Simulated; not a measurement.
# NH3 with CH3NO: structure and interaction energy, part 2 of 4

Gaussian basis. Earlier steps stand in the parts before.

**8. wB97X-V/def2-TZVPPD**

The inputs:

ab/in.yaml

```yaml
crystal:
  periodic: [false, false, false]
  atoms:
    - {symbol: N, position_ang: [0.176401, -0.336899, -1.744039]}
    - {symbol: H, position_ang: [-0.567305, -0.588412, -2.383188]}
    - {symbol: H, position_ang: [-0.037575, 0.584207, -1.364833]}
    - {symbol: H, position_ang: [1.027333, -0.257772, -2.286735]}
    - {symbol: N, position_ang: [0.046800, -0.565408, 1.160079]}
    - {symbol: C, position_ang: [-0.236270, 0.718312, 1.426667]}
    - {symbol: O, position_ang: [-0.367033, 1.593082, 0.593041]}
    - {symbol: H, position_ang: [0.164886, -0.847084, 0.183503]}
    - {symbol: H, position_ang: [0.138757, -1.228054, 1.907600]}
    - {symbol: H, position_ang: [-0.345993, 0.928030, 2.507805]}
basis:
  gaussian: {orbitals: "def2-TZVPPD.json"}
hamiltonian: {xc: {name: wB97X-V}}
```

a/in.yaml

```yaml
crystal:
  periodic: [false, false, false]
  atoms:
    - {symbol: N, position_ang: [0.176401, -0.336899, -1.744039]}
    - {symbol: H, position_ang: [-0.567305, -0.588412, -2.383188]}
    - {symbol: H, position_ang: [-0.037575, 0.584207, -1.364833]}
    - {symbol: H, position_ang: [1.027333, -0.257772, -2.286735]}
basis:
  gaussian:
    orbitals: "def2-TZVPPD.json"
    ghost_atoms:
      - {symbol: N, position_ang: [0.046800, -0.565408, 1.160079]}
      - {symbol: C, position_ang: [-0.236270, 0.718312, 1.426667]}
      - {symbol: O, position_ang: [-0.367033, 1.593082, 0.593041]}
      - {symbol: H, position_ang: [0.164886, -0.847084, 0.183503]}
      - {symbol: H, position_ang: [0.138757, -1.228054, 1.907600]}
      - {symbol: H, position_ang: [-0.345993, 0.928030, 2.507805]}
hamiltonian: {xc: {name: wB97X-V}}
```

b/in.yaml

```yaml
crystal:
  periodic: [false, false, false]
  atoms:
    - {symbol: N, position_ang: [0.046800, -0.565408, 1.160079]}
    - {symbol: C, position_ang: [-0.236270, 0.718312, 1.426667]}
    - {symbol: O, position_ang: [-0.367033, 1.593082, 0.593041]}
    - {symbol: H, position_ang: [0.164886, -0.847084, 0.183503]}
    - {symbol: H, position_ang: [0.138757, -1.228054, 1.907600]}
    - {symbol: H, position_ang: [-0.345993, 0.928030, 2.507805]}
basis:
  gaussian:
    orbitals: "def2-TZVPPD.json"
    ghost_atoms:
      - {symbol: N, position_ang: [0.176401, -0.336899, -1.744039]}
      - {symbol: H, position_ang: [-0.567305, -0.588412, -2.383188]}
      - {symbol: H, position_ang: [-0.037575, 0.584207, -1.364833]}
      - {symbol: H, position_ang: [1.027333, -0.257772, -2.286735]}
hamiltonian: {xc: {name: wB97X-V}}
```

One command serves all of them, each in its own folder.

On the command line:

```bash
> dft run in.yaml --threads 4 --pin off --events-out ev --progress --plain --max-ram 9574MiB
```

Log of ab, cut to the lines that bear on the results:

```text
Functional definition: wB97X-V
  name "wB97X-V"
  cite "Mardirossian & Head-Gordon, Phys. Chem. Chem. Phys. 16, 9904 (2014) doi:10.1039/C3CP54374A"
  cite "Becke, J. Chem. Phys. 107, 8554 (1997) doi:10.1063/1.475007"
  cite "Vydrov & Van Voorhis, J. Chem. Phys. 133, 244103 (2010) doi:10.1063/1.3521275"
[...]
      + integral(e_c_pw_opposite_spin*poly(b97_u_opposite, cos0, cos1)) + vv10(b, c)
1070 factors; their error is unknown
333 factors; integrals over basis functions are off by at most 2.3e-5 eV
[...]
mean field -6163.12224222 eV, -226.4905648873 hartree, gradient 1.3e-5 eV, S^2 0.000000; 0 other end points of the search recorded, 0 dependent functions left out
reference -6163.12223976 eV, -226.4905647968 hartree; 17, 17 occupied and 236, 236 virtual orbitals, 1070 factors
Total energy: -6163.12223976 eV, -226.4905647968 hartree
```

a printed, cut to the lines that bear on the results:

```text
[... 5 set-up lines as earlier in the session ...]
[...]
      + integral(e_c_pw_opposite_spin*poly(b97_u_opposite, cos0, cos1)) + vv10(b, c)
1027 factors; their error is unknown
328 factors; integrals over basis functions are off by at most 4.1e-5 eV
[...]
mean field -1539.18601192 eV, -56.5640426405 hartree, gradient 2.8e-5 eV, S^2 0.000000; 0 other end points of the search recorded, 0 dependent functions left out
reference -1539.18601014 eV, -56.5640425748 hartree; 5, 5 occupied and 248, 248 virtual orbitals, 1027 factors
Total energy: -1539.18601014 eV, -56.5640425748 hartree
```

Output in b, cut to the lines that bear on the results:

```text
[... 5 set-up lines as earlier in the session ...]
[...]
      + integral(e_c_pw_opposite_spin*poly(b97_u_opposite, cos0, cos1)) + vv10(b, c)
1047 factors; their error is unknown
330 factors; integrals over basis functions are off by at most 2.7e-5 eV
[...]
mean field -4623.56453754 eV, -169.9128627900 hartree, gradient 5.8e-5 eV, S^2 0.000000; 0 other end points of the search recorded, 0 dependent functions left out
reference -4623.56453532 eV, -169.9128627083 hartree; 12, 12 occupied and 241, 241 virtual orbitals, 1047 factors
Total energy: -4623.56453532 eV, -169.9128627083 hartree
```

Times: 2.6 s (ab), 1.9 s (a), 2.4 s (b) on 4 threads of Intel Xeon 6975P-C, shared host; peak memory 0.57 GiB.

E(ab) − E(a) − E(b) = -372 meV.

**9. wB97M-V/def2-TZVPPD**

The same edit goes into each in.yaml of step 8 (ab, a, b):

```diff
-hamiltonian: {xc: {name: wB97X-V}}
+hamiltonian: {xc: {name: wB97M-V}}
```

One command serves all of them, each in its own folder.

On the command line:

```bash
> dft run in.yaml --threads 4 --pin off --events-out ev --progress --plain --max-ram 9574MiB
```

Log of ab, cut to the lines that bear on the results:

```text
Functional definition: wB97M-V
  name "wB97M-V"
  cite "Mardirossian & Head-Gordon, J. Chem. Phys. 144, 214110 (2016) doi:10.1063/1.4952647"
[... 2 set-up lines as earlier in the session ...]
  # Of w^i u^j: cxij and so on, Table III.
[...]
  gx(w, u) = 1 - cx + cx01*u + cx10*w
[...]
      + integral(e_c_pw_mod_opposite_spin*gos(b97_w_opposite, b97_u_opposite)) + vv10(b, c)
1070 factors; their error is unknown
333 factors; integrals over basis functions are off by at most 2.3e-5 eV
[...]
mean field -6162.75872929 eV, -226.4772060335 hartree, gradient 1.5e-5 eV, S^2 0.000000; 0 other end points of the search recorded, 0 dependent functions left out
reference -6162.75879128 eV, -226.4772083116 hartree; 17, 17 occupied and 236, 236 virtual orbitals, 1070 factors
Total energy: -6162.75879128 eV, -226.4772083116 hartree
```

a printed, cut to the lines that bear on the results:

```text
[... 5 set-up lines as earlier in the session ...]
  # Of w^i u^j: cxij and so on, Table III.
[...]
  gx(w, u) = 1 - cx + cx01*u + cx10*w
[...]
      + integral(e_c_pw_mod_opposite_spin*gos(b97_w_opposite, b97_u_opposite)) + vv10(b, c)
1027 factors; their error is unknown
328 factors; integrals over basis functions are off by at most 4.1e-5 eV
[...]
mean field -1538.89076928 eV, -56.5531926733 hartree, gradient 2.7e-5 eV, S^2 0.000000; 0 other end points of the search recorded, 0 dependent functions left out
reference -1538.89081556 eV, -56.5531943741 hartree; 5, 5 occupied and 248, 248 virtual orbitals, 1027 factors
Total energy: -1538.89081556 eV, -56.5531943741 hartree
```

b printed, cut to the lines that bear on the results:

```text
[... 5 set-up lines as earlier in the session ...]
  # Of w^i u^j: cxij and so on, Table III.
[...]
  gx(w, u) = 1 - cx + cx01*u + cx10*w
[...]
      + integral(e_c_pw_mod_opposite_spin*gos(b97_w_opposite, b97_u_opposite)) + vv10(b, c)
1047 factors; their error is unknown
330 factors; integrals over basis functions are off by at most 2.7e-5 eV
[...]
mean field -4623.49295511 eV, -169.9102321840 hartree, gradient 5.6e-5 eV, S^2 0.000000; 0 other end points of the search recorded, 0 dependent functions left out
reference -4623.49301165 eV, -169.9102342620 hartree; 12, 12 occupied and 241, 241 virtual orbitals, 1047 factors
Total energy: -4623.49301165 eV, -169.9102342620 hartree
```

They took 2.9 s (ab), 2 s (a), 2.4 s (b) on 4 threads of Intel Xeon 6975P-C, shared host; peak memory 0.59 GiB.

E(ab) − E(a) − E(b) = -375 meV.

**10. B2PLYP/def2-TZVPPD**

The same edit goes into each in.yaml of step 9 (ab, a, b):

```diff
-hamiltonian: {xc: {name: wB97M-V}}
+hamiltonian: {xc: {name: B2PLYP}}
```

Each run has its own folder and the same command.

On the command line:

```bash
> dft run in.yaml --threads 4 --pin off --events-out ev --progress --plain --max-ram 9574MiB
```

Output in ab, cut to the lines that bear on the results:

```text
Functional definition: B2PLYP
  name "B2PLYP"
  cite "Grimme, J. Chem. Phys. 124, 034108 (2006) doi:10.1063/1.2148954"
[... 2 set-up lines as earlier in the session ...]
[...]
1479 factors; integrals over basis functions are off by at most 8.3e-4 eV
[...]
mean field -6153.06960597 eV, -226.1211373191 hartree, gradient 5.0e-6 eV, S^2 0.000000; 0 other end points of the search recorded, 0 dependent functions left out
4 core orbitals not correlated: weight in the atoms' cores, before any rotation towards them, 1.000 or more for the frozen orbitals, at most 0.000 for the correlated occupied ones
reference -6153.06977773 eV, -226.1211436311 hartree; 13, 13 occupied and 236, 236 virtual orbitals, 1479 factors
second order -27.92724675 eV of doubles, -0.00000000 eV of singles
Total energy: -6160.61013435 eV, -226.3982466260 hartree
```

a printed, cut to the lines that bear on the results:

```text
[... 5 set-up lines as earlier in the session ...]
[...]
1487 factors; integrals over basis functions are off by at most 8.2e-4 eV
[...]
mean field -1536.41620041 eV, -56.4622539446 hartree, gradient 4.5e-6 eV, S^2 0.000000; 0 other end points of the search recorded, 0 dependent functions left out
1 core orbitals not correlated: weight in the atoms' cores, before any rotation towards them, 1.000 or more for the frozen orbitals, at most 0.000 for the correlated occupied ones
reference -1536.41632309 eV, -56.4622584533 hartree; 4, 4 occupied and 248, 248 virtual orbitals, 1487 factors
second order -7.71481032 eV of doubles, -0.00000000 eV of singles
Total energy: -1538.49932188 eV, -56.5388072468 hartree
```

Output in b, cut to the lines that bear on the results:

```text
[... 5 set-up lines as earlier in the session ...]
[...]
1482 factors; integrals over basis functions are off by at most 8.3e-4 eV
[...]
mean field -4616.36210220 eV, -169.6481781733 hartree, gradient 8.5e-6 eV, S^2 0.000000; 0 other end points of the search recorded, 0 dependent functions left out
3 core orbitals not correlated: weight in the atoms' cores, before any rotation towards them, 1.000 or more for the frozen orbitals, at most 0.000 for the correlated occupied ones
reference -4616.36224944 eV, -169.6481835841 hartree; 9, 9 occupied and 241, 241 virtual orbitals, 1482 factors
second order -20.05395014 eV of doubles, -0.00000000 eV of singles
Total energy: -4621.77681597 eV, -169.8471652342 hartree
```

Wall times: 2.5 s (ab), 1.8 s (a), 2.4 s (b) on 4 threads of Intel Xeon 6975P-C, shared host; peak memory 0.68 GiB.

Interaction energy, ab − a − b: -334 meV.

**11. BLYP-D4/def2-TZVPPD**

The same edit goes into each in.yaml of step 10 (ab, a, b):

```diff
-hamiltonian: {xc: {name: B2PLYP}}
+hamiltonian: {xc: {name: BLYP}, dispersion: d4}
```

The same command starts each run, in its folder.

On the command line:

```bash
> dft run in.yaml --threads 4 --pin off --events-out ev --progress --plain --max-ram 9574MiB
```

Output in ab, cut to the lines that bear on the results:

```text
Functional definition: BLYP
  name "BLYP"
[... 2 set-up lines as earlier in the session ...]
[...]
1070 factors; their error is unknown
[...]
mean field -6163.56715263 eV, -226.5069150432 hartree, gradient 4.8e-5 eV, S^2 0.000000; 0 other end points of the search recorded, 0 dependent functions left out
reference -6163.56753599 eV, -226.5069291316 hartree; 17, 17 occupied and 236, 236 virtual orbitals, 1070 factors
Total energy: -6163.83920623 eV, -226.5169128287 hartree
```

Log of a, cut to the lines that bear on the results:

```text
[... 4 set-up lines as earlier in the session ...]
[...]
1027 factors; their error is unknown
[...]
mean field -1539.17176786 eV, -56.5635191806 hartree, gradient 5.2e-5 eV, S^2 0.000000; 0 other end points of the search recorded, 0 dependent functions left out
reference -1539.17205444 eV, -56.5635297123 hartree; 5, 5 occupied and 248, 248 virtual orbitals, 1027 factors
Total energy: -1539.19950689 eV, -56.5645385714 hartree
```

b printed, cut to the lines that bear on the results:

```text
[... 4 set-up lines as earlier in the session ...]
[...]
1047 factors; their error is unknown
[...]
mean field -4624.12358232 eV, -169.9334073065 hartree, gradient 3.3e-5 eV, S^2 0.000000; 0 other end points of the search recorded, 0 dependent functions left out
reference -4624.12391466 eV, -169.9334195201 hartree; 12, 12 occupied and 241, 241 virtual orbitals, 1047 factors
Total energy: -4624.26514742 eV, -169.9386097282 hartree
```

Wall times: 1 s (ab), 0.75 s (a), 0.9 s (b) on 4 threads of Intel Xeon 6975P-C, shared host.

E(ab) − E(a) − E(b) = -375 meV.

**12. revPBE-D4/def2-TZVPPD**

Each input of step 11 (ab, a, b) changes in the same lines:

```diff
-hamiltonian: {xc: {name: BLYP}, dispersion: d4}
+hamiltonian: {xc: {name: revPBE}, dispersion: d4}
```

One command serves all of them, each in its own folder.

On the command line:

```bash
> dft run in.yaml --threads 4 --pin off --events-out ev --progress --plain --max-ram 9574MiB
```

Output in ab, cut to the lines that bear on the results:

```text
Functional definition: revPBE
  name "revPBE"
  cite "Zhang & Yang, Phys. Rev. Lett. 80, 890 (1998) doi:10.1103/PhysRevLett.80.890"
[... 1 set-up line as earlier in the session ...]
[...]
1070 factors; their error is unknown
[...]
mean field -6163.47420640 eV, -226.5034993324 hartree, gradient 5.0e-5 eV, S^2 0.000000; 0 other end points of the search recorded, 0 dependent functions left out
reference -6163.47427241 eV, -226.5035017581 hartree; 17, 17 occupied and 236, 236 virtual orbitals, 1070 factors
Total energy: -6163.90453626 eV, -226.5193136630 hartree
```

Output in a, cut to the lines that bear on the results:

```text
[... 4 set-up lines as earlier in the session ...]
[...]
1027 factors; their error is unknown
[...]
mean field -1539.34173215 eV, -56.5697652533 hartree, gradient 3.9e-5 eV, S^2 0.000000; 0 other end points of the search recorded, 0 dependent functions left out
reference -1539.34178269 eV, -56.5697671106 hartree; 5, 5 occupied and 248, 248 virtual orbitals, 1027 factors
Total energy: -1539.39621500 eV, -56.5717674612 hartree
```

Output in b, cut to the lines that bear on the results:

```text
[... 4 set-up lines as earlier in the session ...]
[...]
1047 factors; their error is unknown
[...]
mean field -4623.89397179 eV, -169.9249692754 hartree, gradient 7.5e-5 eV, S^2 0.000000; 0 other end points of the search recorded, 0 dependent functions left out
reference -4623.89403325 eV, -169.9249715339 hartree; 12, 12 occupied and 241, 241 virtual orbitals, 1047 factors
Total energy: -4624.13609061 eV, -169.9338669777 hartree
```

They took 0.9 s (ab), 0.7 s (a), 0.85 s (b) on 4 threads of Intel Xeon 6975P-C, shared host.

E(ab) − E(a) − E(b) = -372 meV.

**13. B97M-V/def2-TZVPPD**

Each input of step 12 (ab, a, b) changes in the same lines:

```diff
-hamiltonian: {xc: {name: revPBE}, dispersion: d4}
+hamiltonian: {xc: {name: B97M-V}}
```

Each run has its own folder and the same command.

On the command line:

```bash
> dft run in.yaml --threads 4 --pin off --events-out ev --progress --plain --max-ram 9574MiB
```

Output in ab, cut to the lines that bear on the results:

```text
Functional definition: B97M-V
  name "B97M-V"
  cite "Mardirossian & Head-Gordon, J. Chem. Phys. 142, 074111 (2015) doi:10.1063/1.4907719"
[... 2 set-up lines as earlier in the session ...]
  # Of w^i u^j: cxij and so on, Table III.
[...]
  gx(w, u) = cx00 + cx01*u + cx02*u^2 + (cx10 + cx11*u)*w
[...]
  gos(w, u) = cos00 + cos01*u + cos03*u^3 + cos10*w + cos32*w^3*u^2
[...]
      + integral(e_c_pw_mod_opposite_spin*gos(b97_w_opposite, b97_u_opposite)) + vv10(b, c)
1070 factors; their error is unknown
[...]
mean field -6164.03159994 eV, -226.5239831672 hartree, gradient 2.9e-5 eV, S^2 0.000000; 0 other end points of the search recorded, 0 dependent functions left out
reference -6164.03167491 eV, -226.5239859223 hartree; 17, 17 occupied and 236, 236 virtual orbitals, 1070 factors
Total energy: -6164.03167491 eV, -226.5239859223 hartree
```

Output in a, cut to the lines that bear on the results:

```text
[... 5 set-up lines as earlier in the session ...]
  # Of w^i u^j: cxij and so on, Table III.
[...]
  gx(w, u) = cx00 + cx01*u + cx02*u^2 + (cx10 + cx11*u)*w
[...]
  gos(w, u) = cos00 + cos01*u + cos03*u^3 + cos10*w + cos32*w^3*u^2
[...]
      + integral(e_c_pw_mod_opposite_spin*gos(b97_w_opposite, b97_u_opposite)) + vv10(b, c)
1027 factors; their error is unknown
[...]
mean field -1539.43384897 eV, -56.5731504838 hartree, gradient 7.0e-5 eV, S^2 0.000000; 0 other end points of the search recorded, 0 dependent functions left out
reference -1539.43390382 eV, -56.5731524994 hartree; 5, 5 occupied and 248, 248 virtual orbitals, 1027 factors
Total energy: -1539.43390382 eV, -56.5731524994 hartree
```

Output in b, cut to the lines that bear on the results:

```text
[... 5 set-up lines as earlier in the session ...]
  # Of w^i u^j: cxij and so on, Table III.
[...]
  gx(w, u) = cx00 + cx01*u + cx02*u^2 + (cx10 + cx11*u)*w
[...]
  gos(w, u) = cos00 + cos01*u + cos03*u^3 + cos10*w + cos32*w^3*u^2
[...]
      + integral(e_c_pw_mod_opposite_spin*gos(b97_w_opposite, b97_u_opposite)) + vv10(b, c)
1047 factors; their error is unknown
[...]
mean field -4624.21958948 eV, -169.9369355048 hartree, gradient 2.3e-5 eV, S^2 0.000000; 0 other end points of the search recorded, 0 dependent functions left out
reference -4624.21965881 eV, -169.9369380525 hartree; 12, 12 occupied and 241, 241 virtual orbitals, 1047 factors
Total energy: -4624.21965881 eV, -169.9369380525 hartree
```

Wall times: 2.5 s (ab), 1.9 s (a), 2.4 s (b) on 4 threads of Intel Xeon 6975P-C, shared host.

Interaction energy, ab − a − b: -378 meV.

**14. HSE06-D4/def2-TZVPPD**

The same edit goes into each in.yaml of step 13 (ab, a, b):

```diff
-hamiltonian: {xc: {name: B97M-V}}
+hamiltonian: {xc: hse06, dispersion: d4}
```

The same command starts each run, in its folder.

On the command line:

```bash
> dft run in.yaml --threads 4 --pin off --events-out ev --progress --plain --max-ram 9574MiB
```

Log of ab, cut to the lines that bear on the results:

```text
Functional definition: HSE06
  name "HSE06"
  cite "Heyd, Scuseria & Ernzerhof, J. Chem. Phys. 118, 8207 (2003) doi:10.1063/1.1564060"
  cite "Krukau, Vydrov, Izmaylov & Scuseria, J. Chem. Phys. 125, 224106 (2006) doi:10.1063/1.2404663"
  cite "Heyd & Scuseria, J. Chem. Phys. 120, 7274 (2004) doi:10.1063/1.1668634"
  cite "Ernzerhof & Perdew, J. Chem. Phys. 109, 3313 (1998) doi:10.1063/1.476928"
[...]
1070 factors; their error is unknown
111 factors; integrals over basis functions are off by at most 1.4e-6 eV
[...]
mean field -6157.91463036 eV, -226.2991886813 hartree, gradient 2.1e-5 eV, S^2 0.000000; 0 other end points of the search recorded, 0 dependent functions left out
reference -6157.91468073 eV, -226.2991905322 hartree; 17, 17 occupied and 236, 236 virtual orbitals, 1070 factors
Total energy: -6158.00878685 eV, -226.3026488683 hartree
```

Log of a, cut to the lines that bear on the results:

```text
[... 6 set-up lines as earlier in the session ...]
[...]
1027 factors; their error is unknown
104 factors; integrals over basis functions are off by at most 2.4e-5 eV
[...]
mean field -1537.82733606 eV, -56.5141122235 hartree, gradient 2.7e-5 eV, S^2 0.000000; 0 other end points of the search recorded, 0 dependent functions left out
reference -1537.82737274 eV, -56.5141135714 hartree; 5, 5 occupied and 248, 248 virtual orbitals, 1027 factors
Total energy: -1537.83557599 eV, -56.5144150351 hartree
```

Output in b, cut to the lines that bear on the results:

```text
[... 6 set-up lines as earlier in the session ...]
[...]
1047 factors; their error is unknown
107 factors; integrals over basis functions are off by at most 4.2e-6 eV
[...]
mean field -4619.72531949 eV, -169.7717741291 hartree, gradient 3.1e-5 eV, S^2 0.000000; 0 other end points of the search recorded, 0 dependent functions left out
reference -4619.72536552 eV, -169.7717758206 hartree; 12, 12 occupied and 241, 241 virtual orbitals, 1047 factors
Total energy: -4619.76982579 eV, -169.7734097055 hartree
```

Wall times: 1.2 s (ab), 0.9 s (a), 1.1 s (b) on 4 threads of Intel Xeon 6975P-C, shared host.

E(ab) − E(a) − E(b) = -403 meV.

(Part 2 of 4 ends here.)
